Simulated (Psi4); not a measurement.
# H2O (SMILES O): CCSD(T)/cc-pVTZ (sweep point 9)

Aim: the energy change on altering one bond length of H2O at CCSD(T)/cc-pVTZ (sweep point 9), from 2 runs. 

The results are computed with Psi4 1.11.

**Experimental background.**

The water molecule has been measured as vapour, isolated in solid neon, and enclosed singly in $\mathrm{C_{60}}$, where the cage alters its properties.

Infrared absorption of solid $\mathrm{H_2O@C_{60}}$ at 5 K puts the bending fundamental $\nu_2$ at $1569.2\ \mathrm{cm^{-1}}$ for ortho and $1571.0\ \mathrm{cm^{-1}}$ for para water, and the symmetric stretch $\nu_1$ at $3573.2$ and $3573.7\ \mathrm{cm^{-1}}$ respectively [2]. The antisymmetric stretch $\nu_3$, an average of two rovibrational lines, is $3659.6\ \mathrm{cm^{-1}}$ [2]. Combination bands lie at $5205.2$ ($\nu_2+\nu_3$), $6716.6$ ($2\nu_2+\nu_3$, 10 K) and $7065.8\ \mathrm{cm^{-1}}$ ($\nu_1+\nu_3$) [2]. The overtones $2\nu_2$, $3105.5\ \mathrm{cm^{-1}}$ at 10 K, and $2\nu_1$, $7027.0\ \mathrm{cm^{-1}}$, are estimates from para lines less their rotational energy [2]. Relative to free water, the cage lowers the bend and its overtone by 1.6% and the other frequencies by about 2.4% [2]. In solid neon at 6.5 K, a water band in the bending region appears at $1595.9\ \mathrm{cm^{-1}}$ [3]. Anharmonicity places the fundamentals of free water below its harmonic wavenumbers, by roughly $180\ \mathrm{cm^{-1}}$ for the stretches and $50\ \mathrm{cm^{-1}}$ for the bend, and the cage shift is additional.

The caged molecule also absorbs at $110\ \mathrm{cm^{-1}}$ through quantised motion of its centre of mass [2]. Fitted ground-state rotational constants, which absorb translation–rotation coupling, are $A=24.15\pm0.17$, $B=15.3\pm0.8$ and $C=8.48\pm0.07\ \mathrm{cm^{-1}}$ [2]. The dipole moment is $0.50\pm0.05$ D from infrared intensities, against $0.51\pm0.05$ D from earlier dielectric measurements [2]. Both are about a quarter of the free-molecule value, a reduction ascribed to the opposing dipole induced in the cage [2].

For $\mathrm{H_2{}^{17}O}$ vapour at 0.1–0.3 Pa, Lamb-dip spectroscopy gives $216698971.73\pm0.02$ MHz for the $1_{11}\leftarrow0_{00}$ line of the $(200)\leftarrow(000)$ overtone, with hyperfine structure removed [4]. This is a single rovibrational line, not the band origin. The $^{17}\mathrm{O}$ quadrupole coupling constants in the excited (200) state are $\chi_{aa}=-8.86\pm0.09$ and $\chi_{bb}=-1.86\pm0.14$ MHz, with $3\sigma$ uncertainties [4].

Electron impact gives an appearance energy of $12.6\pm0.5$ eV for $\mathrm{H_2O^+}$, measured on residual water from a copper carboxylate sample [5]. Emission from excited $\mathrm{H_2O^+}$ in high bending levels begins at $15.8\pm0.3$ eV, compared with an earlier $15.0\pm0.5$ eV [1]; these are not lowest ionisation energies.

Dissociation to $\mathrm{OH}(A\,^2\Sigma^+)$ has an emission threshold of $9.4\pm0.3$ eV, just above the thermochemical minimum, while an earlier measurement gave $9.0\pm0.3$ eV [1]. The two agree within their uncertainties. Balmer-$\alpha$ emission from the hydrogen fragment starts at $17.74\pm0.3$ eV, and emission from $\mathrm{OH^+}(A\,^3\Pi)$ at about $23.0\pm0.3$ eV [1]. The latter exceeds its thermochemical minimum by more than 1 eV, so it is better read as an onset of detectable emission than as a reaction energy.

Sources

[1] "Diagnostics of collisions between electrons and water molecules in near-ultraviolet and visible wavelengths" (2019, arXiv:1909.08878)
[2] "Infrared spectroscopy of endohedral water in C$_{60}$" (2021, arXiv:2102.06389)
[3] "Separate silicate and carbonaceous solids formed from mixed atomic and molecular species diffusing in neon ice" (2020, arXiv:2002.10728)
[4] "Hyperfine-Resolved Near-Infrared Spectra of H217O" (2021, doi:10.1021/acs.jpca.1c05681)
[5] "Electron interaction with copper(II) carboxylate compounds" (2018, doi:10.3762/bjnano.9.38)

This is context; the session makes no direct comparison.

### Step 1. The system as given

The species is H2O (3 atoms), meant as a singlet with charge 0. As SMILES, `O`. The shape is that of a PBE0-D4/def2-TZVP optimisation.

Bond lengths: O1–H2 0.960 Å, O1–H3 0.960 Å. Angles: H2–O1–H3 105.1°.

### Step 2. A single-point energy at CCSD(T)/cc-pVTZ (sweep point 9)

input.in

```
memory 1600 mb

molecule {
  0 1
  O     -0.302700     0.200200    -0.140600
  H      0.466500     0.548400     0.315300
  H     -0.163800    -0.748600    -0.174700
  symmetry c1
}

set globals {
  basis cc-pVTZ
  puream true
  scf_type pk
  num_frozen_docc 1
}

energy('ccsd(t)')
```

Launch:

```
$ psi4 -n 1 input.in input.out
```

input.out:

```text
[...]
  Running in c1 symmetry.
[...]
  Nuclear repulsion =    9.171300754468179
[...]
  Multiplicity = 1
[...]
  Nalpha       = 5
  Nbeta        = 5
[...]
    Number of basis functions: 58
[...]
   @RHF iter   1:   -75.97864933473646   -4.80565e-01   7.78269e-03 DIIS/ADIIS
[...]
   @RHF iter  10:   -76.05701568202466   -2.70006e-12   3.26175e-09 DIIS
[...]
    Orbital Energies [Eh]
    ---------------------
    Doubly Occupied:
       1A    -20.554875     2A     -1.344064     3A     -0.709542
       4A     -0.576213     5A     -0.504106
[...]
  @RHF Final Energy:   -76.05701568202466
   => Energetics <=
    Nuclear Repulsion Energy =              9.1713007544681791
    One-Electron Energy =                -123.0790319790932585
    Two-Electron Energy =                  37.8507155426004260
    Total Energy =                        -76.0570156820246552
[...]
 Multipole Moments:
 ------------------------------------------------------------------------------------
     Multipole            Electronic (a.u.)      Nuclear  (a.u.)        Total (a.u.)
 ------------------------------------------------------------------------------------
 L = 1.  Multiply by 2.5417464519 to convert [e a0] to [Debye]
 Dipole X            :         -0.1521242            0.8318109            0.6796868
 Dipole Y            :          0.0918743           -0.5024246           -0.4105503
 Dipole Z            :          0.0000000            0.0000000            0.0000000
 Magnitude           :                                                    0.7940565
[...]
      * MP2 total energy                      =  -76.318598031236547
[...]
      * CCSD total energy                     =  -76.324505337232210
[...]
      * CCSD(T) total energy                  =  -76.332162063319387
[...]
```

Run time: 4.5 s. Hardware: 1 thread of Intel Xeon Platinum 8488C (Sapphire Rapids), shared host; peak memory 0.35 GiB.

### Step 3. The distorted shape, same level

h2o.in

```
memory 1600 mb

molecule {
  0 1
  O     -0.330477     0.389937    -0.133781
  H      0.438723     0.738137     0.322119
  H     -0.163800    -0.748600    -0.174700
  symmetry c1
}

set {
  reference       rhf
  puream          true
  scf_type        pk
  num_frozen_docc 1
}

result, w = energy('ccsd(t)/cc-pVTZ', return_wfn=True)
```

Launch:

```
$ psi4 -i h2o.in -o h2o.out -n 1
```

h2o.out:

```text
[...]
  Running in c1 symmetry.
[...]
  Nuclear repulsion =    8.403692091044611
[...]
  Multiplicity = 1
[...]
  Nalpha       = 5
  Nbeta        = 5
[...]
    Number of basis functions: 58
[...]
   @RHF iter   1:   -75.93633216904452   -5.61453e-01   7.90331e-03 ADIIS/DIIS
[...]
   @RHF iter  11:   -76.02549047073501   -5.82645e-13   2.70086e-09 DIIS
[...]
    Orbital Energies [Eh]
    ---------------------
    Doubly Occupied:
       1A    -20.569383     2A     -1.307765     3A     -0.665507
       4A     -0.554271     5A     -0.498575
[...]
  @RHF Final Energy:   -76.02549047073501
   => Energetics <=
    Nuclear Repulsion Energy =              8.4036920910446113
    One-Electron Energy =                -121.6673629008630542
    Two-Electron Energy =                  37.2381803390834420
    Total Energy =                        -76.0254904707350079
[...]
 Multipole Moments:
 ------------------------------------------------------------------------------------
     Multipole            Electronic (a.u.)      Nuclear  (a.u.)        Total (a.u.)
 ------------------------------------------------------------------------------------
 L = 1.  Multiply by 2.5417464519 to convert [e a0] to [Debye]
 Dipole X            :         -0.1734566            0.8494489            0.6759922
 Dipole Y            :          0.1912274           -0.6611468           -0.4699194
 Dipole Z            :          0.0000000           -0.0000000            0.0000000
 Magnitude           :                                                    0.8232799
[...]
      * MP2 total energy                      =  -76.294044790517347
[...]
      * CCSD total energy                     =  -76.299643690494577
[...]
      * CCSD(T) total energy                  =  -76.308163167474518
[...]
```

It took 4.8 s on 1 thread of Intel Xeon Platinum 8488C (Sapphire Rapids), shared host; peak memory 0.35 GiB.

### Step 4. Results

Level: CCSD(T)/cc-pVTZ (sweep point 9), 1 core orbital frozen.

| quantity | value |
| --- | --- |
| first shape: total energy | -76.33216 Eh |
| first shape: HOMO energy (Hartree–Fock orbitals) | -13.72 eV |
| first shape: LUMO energy (Hartree–Fock orbitals) | 3.87 eV |
| first shape: HOMO–LUMO gap (Hartree–Fock orbitals) | 17.58 eV |
| first shape: correlation energy (1 core orbital frozen) | -275.1 mEh |
| first shape: (T) correction | -7.66 mEh |
| first shape: T1 diagnostic | 0.007 |
| distorted shape: total energy | -76.30816 Eh |
| distorted shape: HOMO energy (Hartree–Fock orbitals) | -13.57 eV |
| distorted shape: LUMO energy (Hartree–Fock orbitals) | 3.40 eV |
| distorted shape: HOMO–LUMO gap (Hartree–Fock orbitals) | 16.96 eV |
| distorted shape: correlation energy (1 core orbital frozen) | -282.7 mEh |
| distorted shape: (T) correction | -8.52 mEh |
| distorted shape: T1 diagnostic | 0.008 |
| energy change with the O1–H3 bond stretched from 0.960 to 1.151 Å | 0.653 eV |

With the O1–H3 bond stretched from 0.960 to 1.151 Å the energy rises by 0.65 eV (15.1 kcal/mol). The first shape isn't relaxed at this level, so the change isn't measured from a minimum. The triples (first shape) make up 2.8 % of the correlation energy. The triples (distorted shape) make up 3.0 % of the correlation energy.
